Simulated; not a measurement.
# SiH₄O (singlet): correlated methods under varied settings at a displaced geometry (v2)

Aim: run SiH₄O (singlet) at one geometry under a spread of methods and options, and see what each costs and gives.

Computed with an electronic-structure code, Gaussian basis. Level: the settings change from run to run.

12 further runs of the same task are left out: 5 that didn't finish, 7 set aside as unsound or not needed.

## 1. The geometry

The geometry is a PBE0/def2-TZVP stationary point (not a proven minimum) with its atoms shifted at random (size 0.100 Å).

6 atoms, charge 0, spin multiplicity 1.

Atoms are counted from 1 here; the program's logs count them from 0.

Bond lengths: Si1–O2 1.645 Å, Si1–H3 1.432 Å, Si1–H4 1.414 Å, Si1–H5 1.602 Å, O2–H6 1.087 Å. Angles: O2–Si1–H3 117.8°, O2–Si1–H4 107.4°, O2–Si1–H5 102.5°, H3–Si1–H4 110.7°, H3–Si1–H5 106.3°, H4–Si1–H5 111.9°, Si1–O2–H6 116.7°.

## 2. MP2 on UHF/cc-pVDZ

File in.yaml:

```yaml
crystal:
  periodic: [false, false, false]
  atoms:
    - {symbol: Si, position_ang: [0.058515, -0.021735, 0.558634]}
    - {symbol: O, position_ang: [-0.106359, 0.108072, -1.073215]}
    - {symbol: H, position_ang: [1.173826, -0.767223, 1.059804]}
    - {symbol: H, position_ang: [0.053370, 1.288876, 1.090213]}
    - {symbol: H, position_ang: [-1.253252, -0.841626, 0.975135]}
    - {symbol: H, position_ang: [0.083842, -0.789865, -1.655549]}
basis:
  gaussian: {orbitals: cc-pVDZ}
magnetization: {spin_polarized: true, initial_magnetization: 0}
correlation: {method: mp2, electrons: outside_noble_gas}
```

Command:

```
dft run in.yaml --threads 1 --pin off --events-out ev --progress --plain --max-ram 2176MiB
```

Standard output:

```text
Functional definition: HF
  name "HF"
  cite "Fock, Z. Phys. 61, 126 (1930) doi:10.1007/BF01340294"
  parent pbe
  exchange = exact_x
  correlation = 0
482 factors; integrals over basis functions are off by at most 1.3e-3 eV
mean field evaluation 1: about -9960.6960 eV, gradient 2.2e1 eV
mean field evaluation 2: about -9960.7297 eV, gradient 2.2e1 eV
mean field evaluation 4: about -9962.7751 eV, gradient 1.5e0 eV
mean field evaluation 8: about -9962.7969 eV, gradient 5.3e-4 eV
mean field -9962.79689774 eV, -366.1260329658 hartree, gradient 2.7e-6 eV, S^2 0.000000; 0 other end points of the search recorded, 0 dependent functions left out
6 core orbitals not correlated: weight in the atoms' cores, before any rotation towards them, 1.000 or more for the frozen orbitals, at most 0.000 for the correlated occupied ones
reference -9962.79689774 eV, -366.1260329658 hartree; 7, 7 occupied and 39, 39 virtual orbitals, 482 factors
second order -8.19642653 eV of doubles, -0.00000000 eV of singles
Total energy: -9970.99332427 eV, -366.4272460850 hartree
```

Run time: 0.97 s. Hardware: 1 thread of AMD EPYC 7R43, shared host.

From the report: ⟨S²⟩ of the determinant 0.000 (pure singlet: 0.00).

## 3. CASSCF(2,3)/STO-3G

Changes to in.yaml since step 2:

```diff
@@ -10,4 +10,5 @@
 basis:
-  gaussian: {orbitals: cc-pVDZ}
-magnetization: {spin_polarized: true, initial_magnetization: 0}
-correlation: {method: mp2, electrons: outside_noble_gas}
+  gaussian: {orbitals: STO-3G}
+correlation: {active_space: {window: {electrons: 2, orbitals: 3}}}
+accuracy: high
+output: {forces: true}
```

The command is unchanged.

Standard output, cut to the lines that bear on the results:

```text
Functional definition: HF
  name "HF"
  cite "Fock, Z. Phys. 61, 126 (1930) doi:10.1007/BF01340294"
  parent pbe
[...]
314 factors; integrals over basis functions are off by at most 1.5e-8 eV
[...]
mean field -9843.45896509 eV, -361.7404448310 hartree, gradient 1.5e-8 eV, S^2 0.000000; 0 other end points of the search recorded, 0 dependent functions left out
reference -9843.45896509 eV, -361.7404448310 hartree; 13, 13 occupied and 5, 5 virtual orbitals, 314 factors
state -9844.21925503 eV, -361.7683849708 hartree
[...]
Total energy: -9844.21925503 eV, -361.7683849708 hartree
Atom 0 at     0.058515    -0.021735     0.558634 Å, force    -3.507175    -3.472970     2.197890 eV/Å
Atom 1 at    -0.106359     0.108072    -1.073215 Å, force     0.758752    -1.237550    -3.860397 eV/Å
Atom 2 at     1.173826    -0.767223     1.059804 Å, force     0.028520     0.244150    -0.311147 eV/Å
Atom 3 at     0.053370     1.288876     1.090213 Å, force    -0.001678     0.211460     0.011829 eV/Å
Atom 4 at    -1.253252    -0.841626     0.975135 Å, force     3.123506     2.064322    -0.468951 eV/Å
Atom 5 at     0.083842    -0.789865    -1.655549 Å, force    -0.401925     2.190588     2.430775 eV/Å
Dipole moment:     0.166753    -0.162903     0.106111 e Å
```

Wall time 1.4 s (1 thread of AMD EPYC 7R43, shared host).

From the report: 9 determinants; active occupations 1.96, 0.04, 0.00.

## 4. BCCD on RHF/cc-pVDZ

Changes to in.yaml since step 3:

```diff
@@ -10,5 +10,4 @@
 basis:
-  gaussian: {orbitals: STO-3G}
-correlation: {active_space: {window: {electrons: 2, orbitals: 3}}}
-accuracy: high
-output: {forces: true}
+  gaussian: {orbitals: cc-pVDZ}
+magnetization: {spin_polarized: false}
+correlation: {method: bccd, electrons: outside_noble_gas}
```

Same command.

Standard output, cut to the lines that bear on the results:

```text
Functional definition: HF
  name "HF"
  cite "Fock, Z. Phys. 61, 126 (1930) doi:10.1007/BF01340294"
  parent pbe
[...]
482 factors; integrals over basis functions are off by at most 1.3e-3 eV
[...]
mean field -9962.79689774 eV, -366.1260329658 hartree, gradient 2.9e-6 eV, S^2 0.000000; 0 other end points of the search recorded, 0 dependent functions left out
6 core orbitals not correlated: weight in the atoms' cores, before any rotation towards them, 1.000 or more for the frozen orbitals, at most 0.000 for the correlated occupied ones
reference -9962.79689774 eV, -366.1260329658 hartree; 7, 7 occupied and 39, 39 virtual orbitals, 482 factors
second order -8.19642656 eV of doubles, -0.00000000 eV of singles
cycle   1  -8.63439362 eV  change   -4.4e-1 eV  update   7.1e-2
[...]
cycle   9  -8.94495163 eV  change   -1.1e-5 eV  update   9.5e-6
Total energy: -9971.74184937 eV, -366.4547538749 hartree
```

Run time: 1.8 s. Hardware: 1 thread of AMD EPYC 7R43, shared host.

From the report: correlation -8.9450 eV; largest double amplitude 0.03.

## 5. CCSD on UHF/6-31G*

Changes to in.yaml since step 4:

```diff
@@ -10,4 +10,4 @@
 basis:
-  gaussian: {orbitals: cc-pVDZ}
-magnetization: {spin_polarized: false}
-correlation: {method: bccd, electrons: outside_noble_gas}
+  gaussian: {orbitals: "6-31G*"}
+magnetization: {spin_polarized: true, initial_magnetization: 0}
+correlation: {method: ccsd, electrons: valence}
```

Same command.

Standard output, cut to the lines that bear on the results:

```text
Functional definition: HF
  name "HF"
  cite "Fock, Z. Phys. 61, 126 (1930) doi:10.1007/BF01340294"
  parent pbe
[...]
419 factors; integrals over basis functions are off by at most 1.2e-3 eV
[...]
mean field -9962.20526650 eV, -366.1042909187 hartree, gradient 2.1e-6 eV, S^2 0.000000; 0 other end points of the search recorded, 0 dependent functions left out
6 core orbitals not correlated: weight in the atoms' cores, before any rotation towards them, 1.000 or more for the frozen orbitals, at most 0.000 for the correlated occupied ones
reference -9962.20526650 eV, -366.1042909187 hartree; 7, 7 occupied and 29, 29 virtual orbitals, 419 factors
second order -7.22161302 eV of doubles, -0.00000000 eV of singles
cycle   1  -7.55006225 eV  change   -3.3e-1 eV  update   6.8e-2
[...]
cycle   9  -7.85538499 eV  change   -7.3e-6 eV  update   8.8e-6
Total energy: -9970.06065150 eV, -366.3929709926 hartree
```

Wall time 1.7 s (1 thread of AMD EPYC 7R43, shared host).

From the report: ⟨S²⟩ of the determinant 0.000 (pure singlet: 0.00); correlation -7.8554 eV; T1 0.012; largest double amplitude 0.03.

## 6. CCSD(T) on UHF/def2-mTZVP

Changes to in.yaml since step 5:

```diff
@@ -10,4 +10,4 @@
 basis:
-  gaussian: {orbitals: "6-31G*"}
+  gaussian: {orbitals: def2-mTZVP}
 magnetization: {spin_polarized: true, initial_magnetization: 0}
-correlation: {method: ccsd, electrons: valence}
+correlation: {method: ccsd_t, electrons: valence}
```

The command is unchanged.

Standard output, cut to the lines that bear on the results:

```text
Functional definition: HF
  name "HF"
  cite "Fock, Z. Phys. 61, 126 (1930) doi:10.1007/BF01340294"
  parent pbe
[...]
539 factors; integrals over basis functions are off by at most 1.1e-3 eV
[...]
mean field -9963.72077436 eV, -366.1599848052 hartree, gradient 2.9e-6 eV, S^2 0.000000; 0 other end points of the search recorded, 0 dependent functions left out
6 core orbitals not correlated: weight in the atoms' cores, before any rotation towards them, 1.000 or more for the frozen orbitals, at most 0.000 for the correlated occupied ones
reference -9963.72077436 eV, -366.1599848052 hartree; 7, 7 occupied and 45, 45 virtual orbitals, 539 factors
second order -7.92200427 eV of doubles, -0.00000000 eV of singles
cycle   1  -8.13787560 eV  change   -2.2e-1 eV  update   7.4e-2
[...]
cycle   9  -8.48285411 eV  change   -4.8e-6 eV  update   1.0e-5
perturbative correction -0.24192269 eV, -0.0088904947 hartree
Total energy: -9972.44555116 eV, -366.4806144386 hartree
```

It took 4.7 s on 1 thread of AMD EPYC 7R43, shared host.

From the report: ⟨S²⟩ of the determinant 0.000 (pure singlet: 0.00); correlation -8.7248 eV; T1 0.013; largest double amplitude 0.03.

## 7. CISDTQ/STO-3G

Changes to in.yaml since step 6:

```diff
@@ -10,4 +10,5 @@
 basis:
-  gaussian: {orbitals: def2-mTZVP}
-magnetization: {spin_polarized: true, initial_magnetization: 0}
-correlation: {method: ccsd_t, electrons: valence}
+  gaussian: {orbitals: STO-3G}
+correlation: {active_space: {ras: {orbitals: [7, 0, 5], electrons: 14, max_holes: 4, max_particles: 4}, fixed_orbitals: true}}
+accuracy: high
+output: {forces: true}
```

The command is unchanged.

Standard output, cut to the lines that bear on the results:

```text
Functional definition: HF
  name "HF"
  cite "Fock, Z. Phys. 61, 126 (1930) doi:10.1007/BF01340294"
  parent pbe
[...]
314 factors; integrals over basis functions are off by at most 1.5e-8 eV
[...]
mean field -9843.45896509 eV, -361.7404448310 hartree, gradient 1.5e-8 eV, S^2 0.000000; 0 other end points of the search recorded, 0 dependent functions left out
reference -9843.45896509 eV, -361.7404448310 hartree; 13, 13 occupied and 5, 5 virtual orbitals, 314 factors
state -9846.57265288 eV, -361.8548707468 hartree
[...]
Total energy: -9846.57265288 eV, -361.8548707468 hartree
Atom 0 at     0.058515    -0.021735     0.558634 Å, force    -3.017686    -3.411896     2.049205 eV/Å
Atom 1 at    -0.106359     0.108072    -1.073215 Å, force     0.516244    -0.771547    -4.653184 eV/Å
Atom 2 at     1.173826    -0.767223     1.059804 Å, force     0.569300    -0.153338     0.087045 eV/Å
Atom 3 at     0.053370     1.288876     1.090213 Å, force    -0.010709     0.859835     0.246381 eV/Å
Atom 4 at    -1.253252    -0.841626     0.975135 Å, force     2.279743     1.511949    -0.158656 eV/Å
Atom 5 at     0.083842    -0.789865    -1.655549 Å, force    -0.336892     1.964997     2.429208 eV/Å
Dipole moment:     0.148528    -0.162965     0.046369 e Å
```

Wall time 1.6 s (1 thread of AMD EPYC 7R43, shared host).

From the report: 86,066 determinants.

## 8. BCCD(T) on RHF/cc-pVDZ

Changes to in.yaml since step 7:

```diff
@@ -10,5 +10,5 @@
 basis:
-  gaussian: {orbitals: STO-3G}
-correlation: {active_space: {ras: {orbitals: [7, 0, 5], electrons: 14, max_holes: 4, max_particles: 4}, fixed_orbitals: true}}
-accuracy: high
+  gaussian: {orbitals: cc-pVDZ, point_charges: [{charge: -1.00, position_ang: [5.190, 0.456, 0.673]}]}
+magnetization: {spin_polarized: false}
+correlation: {method: bccd_t, electrons: outside_noble_gas, diis_vectors: 4}
 output: {forces: true}
```

Launched as before.

Standard output, cut to the lines that bear on the results:

```text
Functional definition: HF
  name "HF"
  cite "Fock, Z. Phys. 61, 126 (1930) doi:10.1007/BF01340294"
  parent pbe
[...]
482 factors; integrals over basis functions are off by at most 1.3e-3 eV
[...]
mean field -9962.89621964 eV, -366.1296829782 hartree, gradient 1.2e-6 eV, S^2 0.000000; 0 other end points of the search recorded, 0 dependent functions left out
6 core orbitals not correlated: weight in the atoms' cores, before any rotation towards them, 1.000 or more for the frozen orbitals, at most 0.000 for the correlated occupied ones
reference -9962.89621964 eV, -366.1296829782 hartree; 7, 7 occupied and 39, 39 virtual orbitals, 482 factors
second order -8.18299839 eV of doubles, -0.00000000 eV of singles
cycle   1  -8.62487513 eV  change   -4.4e-1 eV  update   7.0e-2
[...]
cycle  10  -8.93355837 eV  change   -9.9e-6 eV  update   5.1e-6
perturbative correction -0.19025786 eV, -0.0069918473 hartree
[...]
Total energy: -9972.02003587 eV, -366.4649770402 hartree
Atom 0 at     0.058515    -0.021735     0.558634 Å, force    -2.025280    -2.114857     0.863355 eV/Å
Atom 1 at    -0.106359     0.108072    -1.073215 Å, force     0.856238    -3.019134    -4.297208 eV/Å
Atom 2 at     1.173826    -0.767223     1.059804 Å, force     0.946586    -0.570588     0.264431 eV/Å
Atom 3 at     0.053370     1.288876     1.090213 Å, force    -0.144561     1.418110     0.541505 eV/Å
Atom 4 at    -1.253252    -0.841626     0.975135 Å, force     1.065965     0.783118     0.106556 eV/Å
Atom 5 at     0.083842    -0.789865    -1.655549 Å, force    -0.656893     3.520786     2.527388 eV/Å
Dipole moment:     0.326417    -0.215059    -0.059046 e Å
```

Wall time 6 s (1 thread of AMD EPYC 7R43, shared host).

From the report: correlation -9.1238 eV; largest double amplitude 0.03.

## 9. CCSD on UHF/cc-pVDZ

Changes to in.yaml since step 8:

```diff
@@ -10,5 +10,6 @@
 basis:
-  gaussian: {orbitals: cc-pVDZ, point_charges: [{charge: -1.00, position_ang: [5.190, 0.456, 0.673]}]}
-magnetization: {spin_polarized: false}
-correlation: {method: bccd_t, electrons: outside_noble_gas, diis_vectors: 4}
+  gaussian: {orbitals: cc-pVDZ}
+magnetization: {spin_polarized: true, initial_magnetization: 0}
+correlation: {method: ccsd, electrons: outside_noble_gas}
+scf: {lower_state_search: off}
 output: {forces: true}
```

Launched as before.

Standard output, cut to the lines that bear on the results:

```text
Functional definition: HF
  name "HF"
  cite "Fock, Z. Phys. 61, 126 (1930) doi:10.1007/BF01340294"
  parent pbe
[...]
482 factors; integrals over basis functions are off by at most 1.3e-3 eV
[...]
mean field -9962.79689774 eV, -366.1260329658 hartree, gradient 2.7e-6 eV, S^2 0.000000; 0 other end points of the search recorded, 0 dependent functions left out
6 core orbitals not correlated: weight in the atoms' cores, before any rotation towards them, 1.000 or more for the frozen orbitals, at most 0.000 for the correlated occupied ones
reference -9962.79689774 eV, -366.1260329658 hartree; 7, 7 occupied and 39, 39 virtual orbitals, 482 factors
second order -8.19642653 eV of doubles, -0.00000000 eV of singles
cycle   1  -8.62743249 eV  change   -4.3e-1 eV  update   7.1e-2
[...]
cycle  11  -8.95813234 eV  change   -1.9e-6 eV  update   1.2e-6
[...]
Total energy: -9971.75503009 eV, -366.4552382573 hartree
Atom 0 at     0.058515    -0.021735     0.558634 Å, force    -2.749571    -2.116115     0.757465 eV/Å
Atom 1 at    -0.106359     0.108072    -1.073215 Å, force     1.194422    -3.130680    -4.154665 eV/Å
Atom 2 at     1.173826    -0.767223     1.059804 Å, force     1.099963    -0.555294     0.247960 eV/Å
Atom 3 at     0.053370     1.288876     1.090213 Å, force    -0.008317     1.396955     0.543026 eV/Å
Atom 4 at    -1.253252    -0.841626     0.975135 Å, force     1.262215     0.821522     0.099338 eV/Å
Atom 5 at     0.083842    -0.789865    -1.655549 Å, force    -0.798712     3.583611     2.506876 eV/Å
Dipole moment:     0.192268    -0.232702    -0.071094 e Å
Checks for a lower state left out: starts, cluster_reference, orbital_swaps, neighbouring_geometries, increment
```

Wall time 9 s (1 thread of AMD EPYC 7R43, shared host).

From the report: ⟨S²⟩ of the determinant 0.000 (pure singlet: 0.00); correlation -8.9581 eV; T1 0.012; largest double amplitude 0.03.

## 10. CISD/6-31G*

Changes to in.yaml since step 9:

```diff
@@ -10,6 +10,5 @@
 basis:
-  gaussian: {orbitals: cc-pVDZ}
-magnetization: {spin_polarized: true, initial_magnetization: 0}
-correlation: {method: ccsd, electrons: outside_noble_gas}
-scf: {lower_state_search: off}
+  gaussian: {orbitals: "6-31G*"}
+correlation: {active_space: {ras: {orbitals: [7, 0, 29], electrons: 14, max_holes: 2, max_particles: 2}, fixed_orbitals: true}}
+scf: {lower_state_search: light}
 output: {forces: true}
```

Same command.

Standard output, cut to the lines that bear on the results:

```text
Functional definition: HF
  name "HF"
  cite "Fock, Z. Phys. 61, 126 (1930) doi:10.1007/BF01340294"
  parent pbe
[...]
419 factors; integrals over basis functions are off by at most 1.2e-3 eV
[...]
mean field -9962.20526650 eV, -366.1042909187 hartree, gradient 1.9e-6 eV, S^2 0.000000; 0 other end points of the search recorded, 0 dependent functions left out
reference -9962.20526650 eV, -366.1042909187 hartree; 13, 13 occupied and 29, 29 virtual orbitals, 419 factors
state -9969.45253304 eV, -366.3706230515 hartree
[...]
Total energy: -9969.45253304 eV, -366.3706230515 hartree
Atom 0 at     0.058515    -0.021735     0.558634 Å, force    -3.001023    -2.040352     0.004452 eV/Å
Atom 1 at    -0.106359     0.108072    -1.073215 Å, force     1.337579    -3.241396    -3.256295 eV/Å
Atom 2 at     1.173826    -0.767223     1.059804 Å, force     1.081611    -0.526129     0.207163 eV/Å
Atom 3 at     0.053370     1.288876     1.090213 Å, force     0.007125     1.352629     0.548819 eV/Å
Atom 4 at    -1.253252    -0.841626     0.975135 Å, force     1.389535     0.890168     0.061527 eV/Å
Atom 5 at     0.083842    -0.789865    -1.655549 Å, force    -0.814827     3.565081     2.434333 eV/Å
Dipole moment:     0.212188    -0.265801    -0.028630 e Å
```

It took 4.9 s on 1 thread of AMD EPYC 7R43, shared host.

From the report: 58,668 determinants.

## 11. The runs in one table

Where basis and cores are those of an earlier RCCSDT(Q)/cc-pVDZ run (-9971.9700 eV), and the state is the same kind, the miss against it is given.

```csv
level,correlated,functions,energy (eV),from RCCSDT(Q) (meV),time
MP2 on UHF/cc-pVDZ,outside noble gas,52,-9970.9933,976.7,0.97 s
"CASSCF(2,3)/STO-3G",,18,-9844.2193,,1.4 s
BCCD on RHF/cc-pVDZ,outside noble gas,52,-9971.7418,228.2,1.8 s
CCSD on UHF/6-31G*,valence,42,-9970.0607,,1.7 s
CCSD(T) on UHF/def2-mTZVP,valence,58,-9972.4456,,4.7 s
CISDTQ/STO-3G,outside noble gas,18,-9846.5727,,1.6 s
BCCD(T) on RHF/cc-pVDZ (beside a point charge),outside noble gas,52,-9972.0200,,6 s
CCSD on UHF/cc-pVDZ,outside noble gas,52,-9971.7550,215.0,9 s
CISD/6-31G*,outside noble gas,42,-9969.4525,,4.9 s
```

## 12. Outcome

| quantity | value |
| --- | --- |
| runs | 9 |
| quickest | MP2 on UHF/cc-pVDZ, 0.97 s |
| slowest | CCSD on UHF/cc-pVDZ, 9 s |

What this shows: Total energies in different bases, with other cores or another treatment of relativity can't be set against each other. CCSD on UHF/cc-pVDZ took 9 times as long as MP2 on UHF/cc-pVDZ; the jobs differ in more than the method. Among the correlated runs with a miss given, it spans +215 to +977 meV.
